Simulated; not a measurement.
CaB$_{6}$:
```yaml
crystal:
  lattice:
    - [4.12724, 0.00000, 0.00000]
    - [0.00000, 4.12724, 0.00000]
    - [0.00000, 0.00000, 4.12724]
  atoms:
    - { symbol: Ca, position: [0.00000, 0.00000, 0.00000] }
    - { symbol: B, position: [0.20161, 0.50000, 0.50000] }
    - { symbol: B, position: [0.79839, 0.50000, 0.50000] }
    - { symbol: B, position: [0.50000, 0.20161, 0.50000] }
    - { symbol: B, position: [0.50000, 0.79839, 0.50000] }
    - { symbol: B, position: [0.50000, 0.50000, 0.20161] }
    - { symbol: B, position: [0.50000, 0.50000, 0.79839] }
```

Relaxed with PBEsol. Special points in fractions of this cell's reciprocal vectors: Γ (0.000, 0.000, 0.000); X (0.000, 0.500, 0.000); M (0.500, 0.500, 0.000); R (0.500, 0.500, 0.500).

Q: List the band energies nearest the Fermi level at these points for PBEsol (plane waves, PAW).

A: In eV from the Fermi level; about four levels below and three above (degenerate sets whole), none deeper than 8.9 eV; points with the same levels are listed once.

```tsv
k	below	above
Γ	-5.30 -5.30 -0.34 -0.34 -0.34	2.81 2.81 2.81
X	-2.42 -2.42 -1.79 -0.19	0.07 3.21 3.21
M	-2.75 -2.75 -1.48 -1.48	3.02 3.02 4.07
R	-4.44 -4.44 -4.44 -1.09 -1.09 -1.09	4.19 4.81 4.81
```

Space group Pm-3m. The PBEsol relaxation kept the symmetry of its start; of distortions, only those at the zone centre were tested. The measured gap is 1.00 eV (temperature not stated; as given in Zhigang Wu, D. J. Singh, R. E. Cohen, Physical Review B (2004), arXiv:cond-mat/0401246), which this level misses. The Fermi level of a semimetal is unsure by some 0.05 eV on such meshes.

Potentials: the later of the program's two PAW sets.
